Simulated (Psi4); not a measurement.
**C2H3N (acetonitrile) at M06-2X/def2-TZVP**

What is the energy change on altering one bond length of C2H3N (acetonitrile) at M06-2X/def2-TZVP? 

The calculation is run with Psi4 1.11.

**The experiment to reproduce.**

NIST CCCBDB quotes, for the gas: dipole moment 3.92 D.

The results are compared with them further down.

## Step 1: The structure to begin with

C2H3N has 6 atoms, charge 0, and is taken as a singlet. SMILES: `CC#N`. The coordinates come from a PBE0-D4/def2-TZVP relaxation.

Bond lengths: C1–C2 1.449 Å, C2–N3 1.149 Å, C1–H4 1.091 Å, C1–H5 1.091 Å, C1–H6 1.091 Å. Angles: C1–C2–N3 180.0°, C2–C1–H4 110.1°, C2–C1–H5 110.1°, C2–C1–H6 110.1°, H4–C1–H5 108.8°, H4–C1–H6 108.8°, H5–C1–H6 108.8°.

## Step 2: Energy and gradient at M06-2X/def2-TZVP

Input file job.json:

```json
{
 "schema_name": "qcschema_input",
 "schema_version": 1,
 "molecule": {
  "schema_name": "qcschema_molecule",
  "schema_version": 2,
  "symbols": ["C", "C", "N", "H", "H", "H"],
  "geometry": [-0.53089966, 0.63362517, -0.40491162, 1.04864682, -1.25139554, 0.79988327, 2.30094943, -2.74607442, 1.75496975, 0.219435, 1.1012568, -2.2673501, -2.45101258, -0.08494319, -0.62213563, -0.58711901, 2.34751228, 0.73954432],
  "molecular_charge": 0,
  "molecular_multiplicity": 1,
  "fix_symmetry": "c1",
  "fix_com": true,
  "fix_orientation": true
 },
 "driver": "gradient",
 "model": {
  "method": "m06-2x",
  "basis": "def2-TZVP"
 },
 "keywords": {
  "puream": true,
  "e_convergence": 1e-09,
  "d_convergence": 1e-08,
  "scf_type": "pk",
  "dft_radial_points": 99,
  "dft_spherical_points": 590,
  "scf_properties": ["MULLIKEN_CHARGES", "QUADRUPOLE", "MAYER_INDICES"]
 }
}
```

The run is started by

```console
$ psi4 --qcschema job.json -n 1 --memory 2200MB
```

stdout:

```text
Psi4 1.11 release

gradient() will perform analytic gradient computation.

   => Loading Basis Set <=

    Name: DEF2-TZVP
    Role: ORBITAL
    Keyword: BASIS

         ---------------------------------------------------------
                                   SCF
                              RKS Reference
                        1 Threads,   2098 MiB Core
         ---------------------------------------------------------

  ==> Geometry <==

    Molecular point group: c1
    Full point group: C1

    Geometry (in Bohr), charge = 0, multiplicity = 1:

       Center              X                  Y                   Z               Mass
    ------------   -----------------  -----------------  -----------------  -----------------
         C           -0.530899660000     0.633625170000    -0.404911620000    12.000000000000
         C            1.048646820000    -1.251395540000     0.799883270000    12.000000000000
         N            2.300949430000    -2.746074420000     1.754969750000    14.003074004430
         H            0.219435000000     1.101256800000    -2.267350100000     1.007825032230
         H           -2.451012580000    -0.084943190000    -0.622135630000     1.007825032230
         H           -0.587119010000     2.347512280000     0.739544320000     1.007825032230

  Running in c1 symmetry.

  Rotational constants: A =      5.31185  B =      0.21021  C =      0.21021 [cm^-1]
  Rotational constants: A = 159245.24893  B =   6301.80882  C =   6301.80855 [MHz]
  Nuclear repulsion =   58.755196711164928

  Charge       = 0
  Multiplicity = 1
  Electrons    = 22
  Nalpha       = 11
  Nbeta        = 11

  ==> Algorithm <==

  SCF Algorithm Type is PK.
  DIIS enabled.
  MOM disabled.
  Fractional occupation disabled.
  Guess Type is SAD.
  Energy threshold   = 1.00e-09
  Density threshold  = 1.00e-08
  Integral threshold = 1.00e-12

  ==> Primary Basis <==

  Basis Set: DEF2-TZVP
    Blend: DEF2-TZVP
    Number of shells: 45
    Number of basis functions: 111
    Number of Cartesian functions: 126
    Spherical Harmonics?: true
    Max angular momentum: 3

  ==> DFT Potential <==

   => LibXC <=

    Version 7.1.2

   => Composite Functional: M06-2X <=

    Deriv               =              1
    GGA                 =           TRUE
    Meta                =           TRUE

    Exchange Hybrid     =           TRUE
    MP2 Hybrid          =          FALSE

   => Exchange Functionals <=

    1.0000   XC_HYB_MGGA_X_M06_2X

   => Exact (HF) Exchange <=

    0.5400               HF

   => Correlation Functionals <=

    1.0000   XC_MGGA_C_M06_2X

   => LibXC Density Thresholds  <==

    XC_MGGA_C_M06_2X:  1.00E-12
    XC_HYB_MGGA_X_M06_2X:  1.00E-15

   => Molecular Quadrature <=

    Radial Scheme          =       TREUTLER
    Pruning Scheme         =           NONE
    Nuclear Scheme         =       TREUTLER

    Blocking Scheme        =         OCTREE
    BS radius alpha        =              1
    Pruning alpha          =              1
    Radial Points          =             99
    Spherical Points       =            590
    Total Points           =         334750
    Total Blocks           =           2478
    Max Points             =            256
    Max Functions          =            110
    Weights Tolerance      =       1.00E-15

  ==> Integral Setup <==

  Using in-core PK algorithm.
   Calculation information:
      Number of atoms:                   6
      Number of AO shells:              45
      Number of primitives:             78
      Number of atomic orbitals:       126
      Number of basis functions:       111

      Integral cutoff                 1.00e-12
      Number of threads:                 1

  Performing in-core PK
  Using 38644872 doubles for integral storage.
  We computed 515583 shell quartets total.
  Whereas there are 536130 unique shell quartets.

  ==> DiskJK: Disk-Based J/K Matrices <==

    J tasked:                  Yes
    K tasked:                  Yes
    wK tasked:                  No
    Memory [MiB]:             1158
    Schwarz Cutoff:          1E-12

  Cached 16.7% of DFT collocation blocks in 0.368 [GiB].

  Minimum eigenvalue in the overlap matrix is 1.5977590057E-04.
  Reciprocal condition number of the overlap matrix is 2.1876170938E-05.
    Using symmetric orthogonalization.

  ==> Pre-Iterations <==

  SCF Guess: Superposition of Atomic Densities via on-the-fly atomic UHF (no occupation information).

   -------------------------
    Irrep   Nso     Nmo
   -------------------------
     A        111     111
   -------------------------
    Total     111     111
   -------------------------

  ==> Iterations <==

                        Total Energy        Delta E     RMS |[F,P]|

   @RKS iter SAD:  -131.98898020029691   -1.31989e+02   0.00000e+00
   @RKS iter   1:  -132.56904193988188   -5.80062e-01   5.62657e-03 DIIS/ADIIS
   @RKS iter   2:  -132.59278597619692   -2.37440e-02   5.32426e-03 DIIS/ADIIS
   @RKS iter   3:  -132.73026057066087   -1.37475e-01   1.77534e-03 DIIS/ADIIS
   @RKS iter   4:  -132.74650329143631   -1.62427e-02   2.32890e-04 DIIS/ADIIS
   @RKS iter   5:  -132.74681512844165   -3.11837e-04   4.84783e-05 DIIS
   @RKS iter   6:  -132.74682804022405   -1.29118e-05   1.13544e-05 DIIS
   @RKS iter   7:  -132.74682889214395   -8.51920e-07   1.95761e-06 DIIS
   @RKS iter   8:  -132.74682891607608   -2.39321e-08   2.73188e-07 DIIS
   @RKS iter   9:  -132.74682891656369   -4.87603e-10   1.89713e-08 DIIS
   @RKS iter  10:  -132.74682891656863   -4.94538e-12   5.07547e-09 DIIS
  Energy and wave function converged.

  ==> Post-Iterations <==

   Electrons on quadrature grid:
      Ntotal   =   22.0000000682 ; deviation = 6.820e-08

    Orbital Energies [Eh]
    ---------------------

    Doubly Occupied:

       1A    -14.750354     2A    -10.590249     3A    -10.578823
       4A     -1.018512     5A     -0.875507     6A     -0.590554
       7A     -0.538067     8A     -0.538065     9A     -0.442442
      10A     -0.399246    11A     -0.399245

    Virtual:

      12A      0.053222    13A      0.072248    14A      0.072250
      15A      0.138597    16A      0.141161    17A      0.141163
      18A      0.175563    19A      0.237347    20A      0.237357
      21A      0.293551    22A      0.293552    23A      0.313321
      24A      0.397761    25A      0.404721    26A      0.470646
      27A      0.470653    28A      0.484613    29A      0.526543
      30A      0.526547    31A      0.581547    32A      0.670964
      33A      0.670972    34A      0.679655    35A      0.765936
      36A      0.765954    37A      0.875464    38A      0.969175
      39A      0.969182    40A      1.113957    41A      1.231460
      42A      1.231491    43A      1.256394    44A      1.281991
      45A      1.282024    46A      1.329963    47A      1.464894
      48A      1.464894    49A      1.524028    50A      1.534379
      51A      1.568152    52A      1.568172    53A      1.706816
      54A      1.706820    55A      1.743056    56A      1.978633
      57A      1.990107    58A      1.990170    59A      2.065778
      60A      2.256816    61A      2.256839    62A      2.282144
      63A      2.354508    64A      2.354531    65A      2.403994
      66A      2.474407    67A      2.474420    68A      2.638450
      69A      2.639039    70A      2.656341    71A      2.656434
      72A      2.728855    73A      2.789804    74A      2.789847
      75A      2.942025    76A      2.942036    77A      2.946541
      78A      3.019079    79A      3.019115    80A      3.120095
      81A      3.120126    82A      3.151034    83A      3.309112
      84A      3.322926    85A      3.461230    86A      3.461257
      87A      3.576940    88A      3.610708    89A      3.610754
      90A      3.893636    91A      3.893663    92A      3.981962
      93A      3.987238    94A      4.182138    95A      4.351246
      96A      4.351340    97A      4.446193    98A      4.560465
      99A      4.560473   100A      4.691150   101A      4.691163
     102A      4.808498   103A      5.131184   104A      5.131191
     105A      5.554543   106A      5.630022   107A      5.630029
     108A      6.047243   109A     22.486693   110A     23.386687
     111A     32.210074

    Final Occupation by Irrep:
              A
    DOCC [    11 ]
    NA   [    11 ]
    NB   [    11 ]

  @RKS Final Energy:  -132.74682891656863

   => Energetics <=

    Nuclear Repulsion Energy =             58.7551967111649276
    One-Electron Energy =                -294.1021081607462406
    Two-Electron Energy =                 111.6514900666690124
    DFT Exchange-Correlation Energy =      -9.0514075336563362
    Empirical Dispersion Energy =           0.0000000000000000
    VV10 Nonlocal Energy =                  0.0000000000000000
    Total Energy =                       -132.7468289165686315

Computation Completed

Properties will be evaluated at   0.000000,   0.000000,   0.000000 [a0]

Properties computed using the SCF density matrix

 Multipole Moments:

 ------------------------------------------------------------------------------------
     Multipole            Electronic (a.u.)      Nuclear  (a.u.)        Total (a.u.)
 ------------------------------------------------------------------------------------

 L = 1.  Multiply by 2.5417464519 to convert [e a0] to [Debye]
 Dipole X            :        -17.3029256           16.3944324           -0.9084932
 Dipole Y            :         20.6495371          -19.5653173            1.0842198
 Dipole Z            :        -13.1975779           12.5046767           -0.6929012
 Magnitude           :                                                    1.5751205

 L = 2.  Multiply by 1.3450342976 to convert [e a0^2] to [Debye ang]
 Quadrupole XX       :        -66.9867364           51.7499887          -15.2367477
 Quadrupole XY       :         57.5684086          -55.0504466            2.5179619
 Quadrupole XZ       :        -36.7915906           35.1823772           -1.6092134
 Quadrupole YY       :        -87.4540865           71.3220988          -16.1319878
 Quadrupole YZ       :         43.9086536          -41.9881372            1.9205164
 Quadrupole ZZ       :        -46.8112480           32.4568868          -14.3543612
 Traceless XX        :          0.0972873           -0.0930027            0.0042845
 Traceless YY        :        -20.3700629           19.4791073           -0.8909556
 Traceless ZZ        :         20.2727757          -19.3861046            0.8866710

 ------------------------------------------------------------------------------------
  Mulliken Charges: (a.u.)
   Center  Symbol    Alpha    Beta     Spin     Total
       1     C     3.19617  3.19617  0.00000 -0.39234
       2     C     3.07691  3.07691  0.00000 -0.15382
       3     N     3.49282  3.49282  0.00000  0.01437
       4     H     0.41137  0.41137  0.00000  0.17726
       5     H     0.41137  0.41137  0.00000  0.17727
       6     H     0.41137  0.41137  0.00000  0.17726

   Total alpha = 11.00000, Total beta = 11.00000, Total charge =  0.00000

  Mayer Bond Indices:

  Irrep: 1 Size: 6 x 6

                 1                   2                   3                   4                   5

    1     0.00000000000000     0.95023960059643     0.00690717900129     0.95277268932758     0.95276693603892
    2     0.95023960059643     0.00000000000000     3.03895670307846    -0.00985112458950    -0.00985050013235
    3     0.00690717900129     3.03895670307846     0.00000000000000     0.01578206818817     0.01578108161810
    4     0.95277268932758    -0.00985112458950     0.01578206818817     0.00000000000000    -0.00494357725715
    5     0.95276693603892    -0.00985050013235     0.01578108161810    -0.00494357725715     0.00000000000000
    6     0.95276894457935    -0.00984767794290     0.01578119214839    -0.00494370317127    -0.00494374159142

                 6

    1     0.95276894457935
    2    -0.00984767794290
    3     0.01578119214839
    4    -0.00494370317127
    5    -0.00494374159142
    6     0.00000000000000

  Atomic Valences:

 #  #
 Irrep: 1
      1:    3.815455349543567
      2:    3.959647001010157
      3:    3.093208224034413
      4:    0.948816352497830
      5:    0.948810198676093
      6:    0.948815014022142

	total time  =         21 seconds =       0.35 minutes

         ------------------------------------------------------------
                                   SCF GRAD
         ------------------------------------------------------------

  ==> Geometry <==

    Molecular point group: c1
    Full point group: C1

    Geometry (in Bohr), charge = 0, multiplicity = 1:

       Center              X                  Y                   Z               Mass
    ------------   -----------------  -----------------  -----------------  -----------------
         C           -0.530899660000     0.633625170000    -0.404911620000    12.000000000000
         C            1.048646820000    -1.251395540000     0.799883270000    12.000000000000
         N            2.300949430000    -2.746074420000     1.754969750000    14.003074004430
         H            0.219435000000     1.101256800000    -2.267350100000     1.007825032230
         H           -2.451012580000    -0.084943190000    -0.622135630000     1.007825032230
         H           -0.587119010000     2.347512280000     0.739544320000     1.007825032230

  Nuclear repulsion =   58.755196711164928

  ==> Basis Set <==

  Basis Set: DEF2-TZVP
    Blend: DEF2-TZVP
    Number of shells: 45
    Number of basis functions: 111
    Number of Cartesian functions: 126
    Spherical Harmonics?: true
    Max angular momentum: 3

  ==> DirectJKGrad: Integral-Direct SCF Gradients <==

    Gradient:                    1
    J tasked:                  Yes
    K tasked:                  Yes
    wK tasked:                  No
    Integrals threads:           1
    Schwarz Cutoff:          1E-12

  ==> DFT Potential <==

   => LibXC <=

    Version 7.1.2

   => Composite Functional: M06-2X <=

    Deriv               =              1
    GGA                 =           TRUE
    Meta                =           TRUE

    Exchange Hybrid     =           TRUE
    MP2 Hybrid          =          FALSE

   => Exchange Functionals <=

    1.0000   XC_HYB_MGGA_X_M06_2X

   => Exact (HF) Exchange <=

    0.5400               HF

   => Correlation Functionals <=

    1.0000   XC_MGGA_C_M06_2X

   => LibXC Density Thresholds  <==

    XC_MGGA_C_M06_2X:  1.00E-12
    XC_HYB_MGGA_X_M06_2X:  1.00E-15

   => Molecular Quadrature <=

    Radial Scheme          =       TREUTLER
    Pruning Scheme         =           NONE
    Nuclear Scheme         =       TREUTLER

    Blocking Scheme        =         OCTREE
    BS radius alpha        =              1
    Pruning alpha          =              1
    Radial Points          =             99
    Spherical Points       =            590
    Total Points           =         334750
    Total Blocks           =           2478
    Max Points             =            256
    Max Functions          =            110
    Weights Tolerance      =       1.00E-15

  -Total Gradient:
     Atom            X                  Y                   Z
    ------   -----------------  -----------------  -----------------
       1        0.004325843544    -0.005155509443     0.003303443927
       2       -0.008105991309     0.009675242074    -0.006182321197
       3        0.005279683693    -0.006304436321     0.004025114254
       4        0.000268191589     0.000592610053    -0.001415169103
       5       -0.001517948673    -0.000214344899    -0.000319538342
       6       -0.000282604810     0.001418624496     0.000591104126

	total time  =          6 seconds =       0.10 minutes

    Psi4 run time: 0:00:27.58
```

The result, in JSON:

```text
{
 "driver": "gradient",
 "model": {
  "method": "m06-2x",
  "basis": "def2-TZVP"
 },
 "success": true,
 "return_result": [0.004325843544028041, -0.005155509443171635, 0.0033034439271226543, -0.008105991309248023, 0.009675242073856893, -0.006182321197203744, 0.0052796836930402435, -0.006304436320901774, 0.004025114253558504, 0.00026819158886754596, 0.0005926100530817928, -0.00141516910315026, -0.0015179486730992342, -0.00021434489947936425, -0.0003195383423628406, -0.000282604809634171, 0.001418624496094284, 0.0005911041262810779],
 "properties": {
  "calcinfo_nbasis": 111,
  "calcinfo_nmo": 111,
  "calcinfo_nalpha": 11,
  "calcinfo_nbeta": 11,
  "calcinfo_natom": 6,
  "nuclear_repulsion_energy": 58.75519671116493,
  "return_energy": -132.74682891656863,
  "return_gradient": [0.004325843544028041, -0.005155509443171635, 0.0033034439271226543, -0.008105991309248023, 0.009675242073856893, -0.006182321197203744, 0.0052796836930402435, -0.006304436320901774, 0.004025114253558504, 0.00026819158886754596, 0.0005926100530817928, -0.00141516910315026, -0.0015179486730992342, -0.00021434489947936425, -0.0003195383423628406, -0.000282604809634171, 0.001418624496094284, 0.0005911041262810779],
  "scf_one_electron_energy": -294.10210816074624,
  "scf_two_electron_energy": 111.65149006666901,
  "scf_xc_energy": -9.051407533656336,
  "scf_dipole_moment": [-0.9084932041115934, 1.084219804515385, -0.6929011954779476],
  "scf_total_energy": -132.74682891656863,
  "scf_total_gradient": [0.004325843544028041, -0.005155509443171635, 0.0033034439271226543, -0.008105991309248023, 0.009675242073856893, -0.006182321197203744, 0.0052796836930402435, -0.006304436320901774, 0.004025114253558504, 0.00026819158886754596, 0.0005926100530817928, -0.00141516910315026, -0.0015179486730992342, -0.00021434489947936425, -0.0003195383423628406, -0.000282604809634171, 0.001418624496094284, 0.0005911041262810779],
  "scf_iterations": 10
 }
}
```

Wall time 29 s (1 thread of Intel Xeon 6975P-C (Granite Rapids), shared host); peak memory 0.9 GiB.

(Part 1 of 2 ends here.)
